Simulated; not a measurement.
# AlH4 (doublet): B3LYP, r2SCANh, wB97M-V over a scan of the distance Al1–H4 along a hydrogen transfer, cc-pVDZ, part 2 of 3

Gaussian basis; cc-pVDZ, all electrons in the functionals. Earlier steps stand in the parts before.

## (15) r2SCANh, 1.883 Å

Input file in.yaml:

```yaml
crystal:
  periodic: [false, false, false]
  atoms:
    - {symbol: Al, position_ang: [-0.107938, 0.000000, 0.000000]}
    - {symbol: H, position_ang: [-0.900862, 1.373384, 0.000000]}
    - {symbol: H, position_ang: [-0.900862, -1.373384, 0.000000]}
    - {symbol: H, position_ang: [1.775062, 0.000000, 0.000000]}
    - {symbol: H, position_ang: [2.916062, 0.000000, 0.000000]}
basis:
  gaussian: {orbitals: cc-pVDZ}
magnetization: {spin_polarized: true, initial_magnetization: 1}
hamiltonian: {xc: {name: r2SCANh}}
```

Run with:

```
$ dft run in.yaml --threads 1 --pin off --events-out ev --progress --plain --max-ram 2816MiB --backend cpu
```

Output, shortened:

```text
Functional definition: r2SCANh
  name "r2SCANh"
  cite "Bursch, Neugebauer, Ehlert & Grimme, J. Chem. Phys. 156, 134105 (2022) doi:10.1063/5.0086040"
  cite "Furness, Kaplan, Ning, Perdew & Sun, J. Phys. Chem. Lett. 11, 8208 (2020) doi:10.1021/acs.jpclett.0c02405"
  cite "Furness, Kaplan, Ning, Perdew & Sun, J. Phys. Chem. Lett. 11, 9248 (2020) doi:10.1021/acs.jpclett.0c03077"
  parent r2scan
[...]
354 factors; integrals over basis functions are off by at most 1.0e-3 eV
[...]
mean field -6657.52459014 eV, -244.6595160555 hartree, gradient 8.6e-5 eV, S^2 0.766077; 0 other end points of the search recorded, 0 dependent functions left out
reference -6657.52460415 eV, -244.6595165701 hartree; 9, 8 occupied and 29, 30 virtual orbitals, 354 factors
Total energy: -6657.52460415 eV, -244.6595165701 hartree
```

Wall time 1.2 s (1 thread of AMD EPYC 7R13, shared host).

From the report: ⟨S²⟩ of the determinant 0.766 (pure doublet: 0.75).

From 1.586 Å: -2.8 kcal/mol.

## (16) r2SCANh, 1.982 Å

Input file in.yaml:

```yaml
crystal:
  periodic: [false, false, false]
  atoms:
    - {symbol: Al, position_ang: [-0.111156, 0.000000, 0.000000]}
    - {symbol: H, position_ang: [-0.904080, 1.373384, 0.000000]}
    - {symbol: H, position_ang: [-0.904079, -1.373384, 0.000000]}
    - {symbol: H, position_ang: [1.870844, 0.000000, 0.000000]}
    - {symbol: H, position_ang: [2.912844, 0.000000, 0.000000]}
basis:
  gaussian: {orbitals: cc-pVDZ}
magnetization: {spin_polarized: true, initial_magnetization: 1}
hamiltonian: {xc: {name: r2SCANh}}
```

Same command.

Output, shortened:

```text
Functional definition: r2SCANh
  name "r2SCANh"
  cite "Bursch, Neugebauer, Ehlert & Grimme, J. Chem. Phys. 156, 134105 (2022) doi:10.1063/5.0086040"
  cite "Furness, Kaplan, Ning, Perdew & Sun, J. Phys. Chem. Lett. 11, 8208 (2020) doi:10.1021/acs.jpclett.0c02405"
  cite "Furness, Kaplan, Ning, Perdew & Sun, J. Phys. Chem. Lett. 11, 9248 (2020) doi:10.1021/acs.jpclett.0c03077"
  parent r2scan
[...]
352 factors; integrals over basis functions are off by at most 1.2e-3 eV
[...]
mean field -6657.65885598 eV, -244.6644502339 hartree, gradient 7.1e-5 eV, S^2 0.764532; 1 other end points of the search recorded, 0 dependent functions left out
reference -6657.65887010 eV, -244.6644507531 hartree; 9, 8 occupied and 29, 30 virtual orbitals, 352 factors
Total energy: -6657.65887010 eV, -244.6644507531 hartree
```

It took 1.2 s on 1 thread of AMD EPYC 7R13, shared host.

From the report: ⟨S²⟩ of the determinant 0.765 (pure doublet: 0.75).

From 1.586 Å: -5.9 kcal/mol.

## (17) r2SCANh, 2.081 Å

Input file in.yaml:

```yaml
crystal:
  periodic: [false, false, false]
  atoms:
    - {symbol: Al, position_ang: [-0.114373, 0.000000, 0.000000]}
    - {symbol: H, position_ang: [-0.907297, 1.373384, 0.000000]}
    - {symbol: H, position_ang: [-0.907297, -1.373384, 0.000000]}
    - {symbol: H, position_ang: [1.966627, 0.000000, 0.000000]}
    - {symbol: H, position_ang: [2.909627, 0.000000, 0.000000]}
basis:
  gaussian: {orbitals: cc-pVDZ}
magnetization: {spin_polarized: true, initial_magnetization: 1}
hamiltonian: {xc: {name: r2SCANh}}
```

The command is unchanged.

Output, shortened:

```text
Functional definition: r2SCANh
  name "r2SCANh"
  cite "Bursch, Neugebauer, Ehlert & Grimme, J. Chem. Phys. 156, 134105 (2022) doi:10.1063/5.0086040"
  cite "Furness, Kaplan, Ning, Perdew & Sun, J. Phys. Chem. Lett. 11, 8208 (2020) doi:10.1021/acs.jpclett.0c02405"
  cite "Furness, Kaplan, Ning, Perdew & Sun, J. Phys. Chem. Lett. 11, 9248 (2020) doi:10.1021/acs.jpclett.0c03077"
  parent r2scan
[...]
352 factors; integrals over basis functions are off by at most 1.2e-3 eV
[...]
mean field -6657.85297238 eV, -244.6715838801 hartree, gradient 5.4e-5 eV, S^2 0.760124; 1 other end points of the search recorded, 0 dependent functions left out
reference -6657.85298653 eV, -244.6715844002 hartree; 9, 8 occupied and 29, 30 virtual orbitals, 352 factors
Total energy: -6657.85298653 eV, -244.6715844002 hartree
```

Wall time 1.2 s (1 thread of AMD EPYC 7R13, shared host).

From the report: ⟨S²⟩ of the determinant 0.760 (pure doublet: 0.75).

From 1.586 Å: -10.4 kcal/mol.

## (18) r2SCANh, 2.180 Å

Input file in.yaml:

```yaml
crystal:
  periodic: [false, false, false]
  atoms:
    - {symbol: Al, position_ang: [-0.117591, 0.000000, 0.000000]}
    - {symbol: H, position_ang: [-0.910515, 1.373384, 0.000000]}
    - {symbol: H, position_ang: [-0.910514, -1.373384, 0.000000]}
    - {symbol: H, position_ang: [2.062409, 0.000000, 0.000000]}
    - {symbol: H, position_ang: [2.906409, 0.000000, 0.000000]}
basis:
  gaussian: {orbitals: cc-pVDZ}
magnetization: {spin_polarized: true, initial_magnetization: 1}
hamiltonian: {xc: {name: r2SCANh}}
```

Same command.

Output, shortened:

```text
Functional definition: r2SCANh
  name "r2SCANh"
  cite "Bursch, Neugebauer, Ehlert & Grimme, J. Chem. Phys. 156, 134105 (2022) doi:10.1063/5.0086040"
  cite "Furness, Kaplan, Ning, Perdew & Sun, J. Phys. Chem. Lett. 11, 8208 (2020) doi:10.1021/acs.jpclett.0c02405"
  cite "Furness, Kaplan, Ning, Perdew & Sun, J. Phys. Chem. Lett. 11, 9248 (2020) doi:10.1021/acs.jpclett.0c03077"
  parent r2scan
[...]
352 factors; integrals over basis functions are off by at most 1.1e-3 eV
[...]
mean field -6658.03551906 eV, -244.6782923468 hartree, gradient 3.4e-5 eV, S^2 0.756308; 1 other end points of the search recorded, 0 dependent functions left out
reference -6658.03553315 eV, -244.6782928647 hartree; 9, 8 occupied and 29, 30 virtual orbitals, 352 factors
Total energy: -6658.03553315 eV, -244.6782928647 hartree
```

It took 1.3 s on 1 thread of AMD EPYC 7R13, shared host.

From the report: ⟨S²⟩ of the determinant 0.756 (pure doublet: 0.75).

From 1.586 Å: -14.6 kcal/mol.

## (19) r2SCANh, 2.279 Å

Input file in.yaml:

```yaml
crystal:
  periodic: [false, false, false]
  atoms:
    - {symbol: Al, position_ang: [-0.120808, 0.000000, 0.000000]}
    - {symbol: H, position_ang: [-0.913732, 1.373384, 0.000000]}
    - {symbol: H, position_ang: [-0.913732, -1.373384, 0.000000]}
    - {symbol: H, position_ang: [2.158192, 0.000000, 0.000000]}
    - {symbol: H, position_ang: [2.903192, 0.000000, 0.000000]}
basis:
  gaussian: {orbitals: cc-pVDZ}
magnetization: {spin_polarized: true, initial_magnetization: 1}
hamiltonian: {xc: {name: r2SCANh}}
```

Launched as before.

Output, shortened:

```text
Functional definition: r2SCANh
  name "r2SCANh"
  cite "Bursch, Neugebauer, Ehlert & Grimme, J. Chem. Phys. 156, 134105 (2022) doi:10.1063/5.0086040"
  cite "Furness, Kaplan, Ning, Perdew & Sun, J. Phys. Chem. Lett. 11, 8208 (2020) doi:10.1021/acs.jpclett.0c02405"
  cite "Furness, Kaplan, Ning, Perdew & Sun, J. Phys. Chem. Lett. 11, 9248 (2020) doi:10.1021/acs.jpclett.0c03077"
  parent r2scan
[...]
350 factors; integrals over basis functions are off by at most 1.3e-3 eV
[...]
mean field -6658.07792654 eV, -244.6798507929 hartree, gradient 7.8e-5 eV, S^2 0.754158; 1 other end points of the search recorded, 0 dependent functions left out
reference -6658.07794061 eV, -244.6798513101 hartree; 9, 8 occupied and 29, 30 virtual orbitals, 350 factors
Total energy: -6658.07794061 eV, -244.6798513101 hartree
```

Run time: 1.2 s. Hardware: 1 thread of AMD EPYC 7R13, shared host.

From the report: ⟨S²⟩ of the determinant 0.754 (pure doublet: 0.75).

From 1.586 Å: -15.6 kcal/mol.

## (20) wB97M-V, 1.475 Å

Input file in.yaml:

```yaml
crystal:
  periodic: [false, false, false]
  atoms:
    - {symbol: Al, position_ang: [-0.094678, 0.000000, 0.000000]}
    - {symbol: H, position_ang: [-0.887602, 1.373384, 0.000000]}
    - {symbol: H, position_ang: [-0.887602, -1.373384, 0.000000]}
    - {symbol: H, position_ang: [1.380322, 0.000000, 0.000000]}
    - {symbol: H, position_ang: [2.929322, 0.000000, 0.000000]}
basis:
  gaussian: {orbitals: cc-pVDZ}
magnetization: {spin_polarized: true, initial_magnetization: 1}
hamiltonian: {xc: {name: wB97M-V}}
output: {forces: true, orbitals: {seedname: orbitals}}
```

The command is unchanged.

Output:

```text
Functional definition: wB97M-V
  name "wB97M-V"
  cite "Mardirossian & Head-Gordon, J. Chem. Phys. 144, 214110 (2016) doi:10.1063/1.4952647"
  cite "Becke, J. Chem. Phys. 107, 8554 (1997) doi:10.1063/1.475007"
  cite "Vydrov & Van Voorhis, J. Chem. Phys. 133, 244103 (2010) doi:10.1063/1.3521275"
  # Of w^i u^j: cxij and so on, Table III.
  parameter omega = 0.3/bohr
  parameter cx = 0.15
  parameter cx01 = 1.007
  parameter cx10 = 0.259
  parameter css00 = 0.443
  parameter css04 = -1.437
  parameter css10 = -4.535
  parameter css20 = -3.390
  parameter css43 = 4.278
  parameter cos00 = 1.000
  parameter cos10 = 1.358
  parameter cos20 = 2.924
  parameter cos21 = -8.812
  parameter cos60 = -1.390
  parameter cos61 = 9.142
  parameter b = 6.0
  parameter c = 0.01
  gx(w, u) = 1 - cx + cx01*u + cx10*w
  gss(w, u) = css00 + css04*u^4 + css10*w + css20*w^2 + css43*w^4*u^3
  gos(w, u) = cos00 + cos10*w + (cos20 + cos21*u)*w^2 + (cos60 + cos61*u)*w^6
  exchange = spin_sum(e_x_unif_sr(omega)*gx(b97_w, b97_u_x)) + cx*exact_x_sr(omega) + exact_x_lr(omega)
  correlation = spin_sum(e_c_pw_mod_same_spin*gss(b97_w, b97_u_same))
      + integral(e_c_pw_mod_opposite_spin*gos(b97_w_opposite, b97_u_opposite)) + vv10(b, c)
353 factors; integrals over basis functions are off by at most 1.1e-3 eV
146 factors; integrals over basis functions are off by at most 2.2e-5 eV
mean field evaluation 1: about -6656.4553 eV, gradient 5.9e0 eV
mean field evaluation 2: about -6656.8744 eV, gradient 1.7e0 eV
mean field evaluation 4: about -6656.9329 eV, gradient 7.0e-1 eV
mean field evaluation 8: about -6656.9668 eV, gradient 5.2e-2 eV
mean field evaluation 16: about -6656.9668 eV, gradient 2.1e-5 eV
mean field -6656.96683769 eV, -244.6390190310 hartree, gradient 2.1e-5 eV, S^2 0.751603; 0 other end points of the search recorded, 0 dependent functions left out
the calculation of the forces begins
reference -6656.96688396 eV, -244.6390207314 hartree; 9, 8 occupied and 29, 30 virtual orbitals, 353 factors
Total energy: -6656.96688396 eV, -244.6390207314 hartree
Atom 0 at    -0.094678     0.000000     0.000000 Å, force    -2.179218     0.000000     0.000000 eV/Å
Atom 1 at    -0.887602     1.373384     0.000000 Å, force    -0.014347     0.011661     0.000000 eV/Å
Atom 2 at    -0.887602    -1.373384     0.000000 Å, force    -0.014347    -0.011661    -0.000000 eV/Å
Atom 3 at     1.380322     0.000000     0.000000 Å, force     1.953385    -0.000000     0.000000 eV/Å
Atom 4 at     2.929322     0.000000     0.000000 Å, force     0.254528    -0.000000    -0.000000 eV/Å
Dipole moment:    -0.070891    -0.000000     0.000000 e Å
```

Run time: 3.3 s. Hardware: 1 thread of AMD EPYC 7R13, shared host.

From the report: ⟨S²⟩ of the determinant 0.752 (pure doublet: 0.75).

## (21) wB97M-V, 1.586 Å

Input file in.yaml:

```yaml
crystal:
  periodic: [false, false, false]
  atoms:
    - {symbol: Al, position_ang: [-0.098281, 0.000000, 0.000000]}
    - {symbol: H, position_ang: [-0.891205, 1.373384, 0.000000]}
    - {symbol: H, position_ang: [-0.891204, -1.373384, 0.000000]}
    - {symbol: H, position_ang: [1.487567, 0.000000, 0.000000]}
    - {symbol: H, position_ang: [2.925719, 0.000000, 0.000000]}
basis:
  gaussian: {orbitals: cc-pVDZ}
magnetization: {spin_polarized: true, initial_magnetization: 1}
hamiltonian: {xc: {name: wB97M-V}}
output: {orbitals: {seedname: orbitals}}
```

Same command.

Output, shortened:

```text
Functional definition: wB97M-V
  name "wB97M-V"
  cite "Mardirossian & Head-Gordon, J. Chem. Phys. 144, 214110 (2016) doi:10.1063/1.4952647"
  cite "Becke, J. Chem. Phys. 107, 8554 (1997) doi:10.1063/1.475007"
  cite "Vydrov & Van Voorhis, J. Chem. Phys. 133, 244103 (2010) doi:10.1063/1.3521275"
  # Of w^i u^j: cxij and so on, Table III.
[...]
  gx(w, u) = 1 - cx + cx01*u + cx10*w
[...]
355 factors; integrals over basis functions are off by at most 1.0e-3 eV
146 factors; integrals over basis functions are off by at most 1.8e-5 eV
[...]
mean field -6657.09459264 eV, -244.6437139386 hartree, gradient 3.4e-5 eV, S^2 0.752811; 0 other end points of the search recorded, 0 dependent functions left out
reference -6657.09463885 eV, -244.6437156371 hartree; 9, 8 occupied and 29, 30 virtual orbitals, 355 factors
Total energy: -6657.09463885 eV, -244.6437156371 hartree
```

Wall time 2.8 s (1 thread of AMD EPYC 7R13, shared host).

From the report: ⟨S²⟩ of the determinant 0.753 (pure doublet: 0.75).

## (22) wB97M-V, 1.685 Å

Input file in.yaml:

```yaml
crystal:
  periodic: [false, false, false]
  atoms:
    - {symbol: Al, position_ang: [-0.101503, 0.000000, 0.000000]}
    - {symbol: H, position_ang: [-0.894427, 1.373384, 0.000000]}
    - {symbol: H, position_ang: [-0.894427, -1.373384, 0.000000]}
    - {symbol: H, position_ang: [1.583497, 0.000000, 0.000000]}
    - {symbol: H, position_ang: [2.922497, 0.000000, 0.000000]}
basis:
  gaussian: {orbitals: cc-pVDZ}
magnetization: {spin_polarized: true, initial_magnetization: 1}
hamiltonian: {xc: {name: wB97M-V}}
output: {forces: true, orbitals: {seedname: orbitals}}
```

The command is unchanged.

Output:

```text
Functional definition: wB97M-V
  name "wB97M-V"
  cite "Mardirossian & Head-Gordon, J. Chem. Phys. 144, 214110 (2016) doi:10.1063/1.4952647"
  cite "Becke, J. Chem. Phys. 107, 8554 (1997) doi:10.1063/1.475007"
  cite "Vydrov & Van Voorhis, J. Chem. Phys. 133, 244103 (2010) doi:10.1063/1.3521275"
  # Of w^i u^j: cxij and so on, Table III.
  parameter omega = 0.3/bohr
  parameter cx = 0.15
  parameter cx01 = 1.007
  parameter cx10 = 0.259
  parameter css00 = 0.443
  parameter css04 = -1.437
  parameter css10 = -4.535
  parameter css20 = -3.390
  parameter css43 = 4.278
  parameter cos00 = 1.000
  parameter cos10 = 1.358
  parameter cos20 = 2.924
  parameter cos21 = -8.812
  parameter cos60 = -1.390
  parameter cos61 = 9.142
  parameter b = 6.0
  parameter c = 0.01
  gx(w, u) = 1 - cx + cx01*u + cx10*w
  gss(w, u) = css00 + css04*u^4 + css10*w + css20*w^2 + css43*w^4*u^3
  gos(w, u) = cos00 + cos10*w + (cos20 + cos21*u)*w^2 + (cos60 + cos61*u)*w^6
  exchange = spin_sum(e_x_unif_sr(omega)*gx(b97_w, b97_u_x)) + cx*exact_x_sr(omega) + exact_x_lr(omega)
  correlation = spin_sum(e_c_pw_mod_same_spin*gss(b97_w, b97_u_same))
      + integral(e_c_pw_mod_opposite_spin*gos(b97_w_opposite, b97_u_opposite)) + vv10(b, c)
354 factors; integrals over basis functions are off by at most 1.7e-3 eV
146 factors; integrals over basis functions are off by at most 1.7e-5 eV
mean field evaluation 1: about -6656.6113 eV, gradient 5.8e0 eV
mean field evaluation 2: about -6657.0168 eV, gradient 1.7e0 eV
mean field evaluation 4: about -6657.0952 eV, gradient 2.8e-1 eV
mean field evaluation 8: about -6657.1153 eV, gradient 1.5e-2 eV
mean field evaluation 16: about -6657.1153 eV, gradient 4.0e-5 eV
mean field -6657.11529497 eV, -244.6444747354 hartree, gradient 4.0e-5 eV, S^2 0.754633; 0 other end points of the search recorded, 0 dependent functions left out
the calculation of the forces begins
reference -6657.11534112 eV, -244.6444764314 hartree; 9, 8 occupied and 29, 30 virtual orbitals, 354 factors
Total energy: -6657.11534112 eV, -244.6444764314 hartree
Atom 0 at    -0.101503     0.000000     0.000000 Å, force     0.164469    -0.000000     0.000000 eV/Å
Atom 1 at    -0.894427     1.373384     0.000000 Å, force     0.018262     0.021653    -0.000000 eV/Å
Atom 2 at    -0.894427    -1.373384     0.000000 Å, force     0.018262    -0.021653    -0.000000 eV/Å
Atom 3 at     1.583497     0.000000     0.000000 Å, force     0.019949    -0.000000    -0.000000 eV/Å
Atom 4 at     2.922497     0.000000     0.000000 Å, force    -0.220943    -0.000000    -0.000000 eV/Å
Dipole moment:    -0.156218    -0.000000    -0.000000 e Å
```

It took 3.3 s on 1 thread of AMD EPYC 7R13, shared host.

From the report: ⟨S²⟩ of the determinant 0.755 (pure doublet: 0.75).

From 1.586 Å: -0.5 kcal/mol.

## (23) wB97M-V, 1.784 Å

Input file in.yaml:

```yaml
crystal:
  periodic: [false, false, false]
  atoms:
    - {symbol: Al, position_ang: [-0.104721, 0.000000, 0.000000]}
    - {symbol: H, position_ang: [-0.897645, 1.373384, 0.000000]}
    - {symbol: H, position_ang: [-0.897644, -1.373384, 0.000000]}
    - {symbol: H, position_ang: [1.679279, 0.000000, 0.000000]}
    - {symbol: H, position_ang: [2.919279, 0.000000, 0.000000]}
basis:
  gaussian: {orbitals: cc-pVDZ}
magnetization: {spin_polarized: true, initial_magnetization: 1}
hamiltonian: {xc: {name: wB97M-V}}
output: {orbitals: {seedname: orbitals}}
```

Same command.

Output, shortened:

```text
Functional definition: wB97M-V
  name "wB97M-V"
  cite "Mardirossian & Head-Gordon, J. Chem. Phys. 144, 214110 (2016) doi:10.1063/1.4952647"
  cite "Becke, J. Chem. Phys. 107, 8554 (1997) doi:10.1063/1.475007"
  cite "Vydrov & Van Voorhis, J. Chem. Phys. 133, 244103 (2010) doi:10.1063/1.3521275"
  # Of w^i u^j: cxij and so on, Table III.
[...]
  gx(w, u) = 1 - cx + cx01*u + cx10*w
[...]
354 factors; integrals over basis functions are off by at most 1.1e-3 eV
146 factors; integrals over basis functions are off by at most 1.6e-5 eV
[...]
mean field -6657.12134915 eV, -244.6446972223 hartree, gradient 4.6e-5 eV, S^2 0.756862; 0 other end points of the search recorded, 0 dependent functions left out
reference -6657.12139522 eV, -244.6446989153 hartree; 9, 8 occupied and 29, 30 virtual orbitals, 354 factors
Total energy: -6657.12139522 eV, -244.6446989153 hartree
```

Run time: 2.7 s. Hardware: 1 thread of AMD EPYC 7R13, shared host.

From the report: ⟨S²⟩ of the determinant 0.757 (pure doublet: 0.75).

From 1.586 Å: -0.6 kcal/mol.

## (24) wB97M-V, 1.883 Å

Input file in.yaml:

```yaml
crystal:
  periodic: [false, false, false]
  atoms:
    - {symbol: Al, position_ang: [-0.107938, 0.000000, 0.000000]}
    - {symbol: H, position_ang: [-0.900862, 1.373384, 0.000000]}
    - {symbol: H, position_ang: [-0.900862, -1.373384, 0.000000]}
    - {symbol: H, position_ang: [1.775062, 0.000000, 0.000000]}
    - {symbol: H, position_ang: [2.916062, 0.000000, 0.000000]}
basis:
  gaussian: {orbitals: cc-pVDZ}
magnetization: {spin_polarized: true, initial_magnetization: 1}
hamiltonian: {xc: {name: wB97M-V}}
output: {forces: true, orbitals: {seedname: orbitals}}
```

Launched as before.

Output:

```text
Functional definition: wB97M-V
  name "wB97M-V"
  cite "Mardirossian & Head-Gordon, J. Chem. Phys. 144, 214110 (2016) doi:10.1063/1.4952647"
  cite "Becke, J. Chem. Phys. 107, 8554 (1997) doi:10.1063/1.475007"
  cite "Vydrov & Van Voorhis, J. Chem. Phys. 133, 244103 (2010) doi:10.1063/1.3521275"
  # Of w^i u^j: cxij and so on, Table III.
  parameter omega = 0.3/bohr
  parameter cx = 0.15
  parameter cx01 = 1.007
  parameter cx10 = 0.259
  parameter css00 = 0.443
  parameter css04 = -1.437
  parameter css10 = -4.535
  parameter css20 = -3.390
  parameter css43 = 4.278
  parameter cos00 = 1.000
  parameter cos10 = 1.358
  parameter cos20 = 2.924
  parameter cos21 = -8.812
  parameter cos60 = -1.390
  parameter cos61 = 9.142
  parameter b = 6.0
  parameter c = 0.01
  gx(w, u) = 1 - cx + cx01*u + cx10*w
  gss(w, u) = css00 + css04*u^4 + css10*w + css20*w^2 + css43*w^4*u^3
  gos(w, u) = cos00 + cos10*w + (cos20 + cos21*u)*w^2 + (cos60 + cos61*u)*w^6
  exchange = spin_sum(e_x_unif_sr(omega)*gx(b97_w, b97_u_x)) + cx*exact_x_sr(omega) + exact_x_lr(omega)
  correlation = spin_sum(e_c_pw_mod_same_spin*gss(b97_w, b97_u_same))
      + integral(e_c_pw_mod_opposite_spin*gos(b97_w_opposite, b97_u_opposite)) + vv10(b, c)
354 factors; integrals over basis functions are off by at most 1.0e-3 eV
146 factors; integrals over basis functions are off by at most 1.7e-5 eV
mean field evaluation 1: about -6656.7607 eV, gradient 5.7e0 eV
mean field evaluation 2: about -6657.1033 eV, gradient 1.5e0 eV
mean field evaluation 4: about -6657.1414 eV, gradient 6.4e-1 eV
mean field evaluation 8: about -6657.1755 eV, gradient 9.4e-2 eV
mean field evaluation 16: about -6657.1758 eV, gradient 3.8e-5 eV
mean field -6657.17584665 eV, -244.6466999687 hartree, gradient 3.8e-5 eV, S^2 0.758007; 0 other end points of the search recorded, 0 dependent functions left out
the calculation of the forces begins
reference -6657.17589266 eV, -244.6467016593 hartree; 9, 8 occupied and 29, 30 virtual orbitals, 354 factors
Total energy: -6657.17589266 eV, -244.6467016593 hartree
Atom 0 at    -0.107938     0.000000     0.000000 Å, force     0.473635    -0.000000    -0.000000 eV/Å
Atom 1 at    -0.900862     1.373384     0.000000 Å, force    -0.027660     0.074605    -0.000000 eV/Å
Atom 2 at    -0.900862    -1.373384     0.000000 Å, force    -0.027660    -0.074605     0.000000 eV/Å
Atom 3 at     1.775062     0.000000     0.000000 Å, force     0.957363     0.000000    -0.000000 eV/Å
Atom 4 at     2.916062     0.000000     0.000000 Å, force    -1.375678     0.000000     0.000000 eV/Å
Dipole moment:    -0.135657    -0.000000    -0.000000 e Å
```

Wall time 3.4 s (1 thread of AMD EPYC 7R13, shared host).

From the report: ⟨S²⟩ of the determinant 0.758 (pure doublet: 0.75).

From 1.586 Å: -1.9 kcal/mol.

(Part 2 of 3 ends here.)
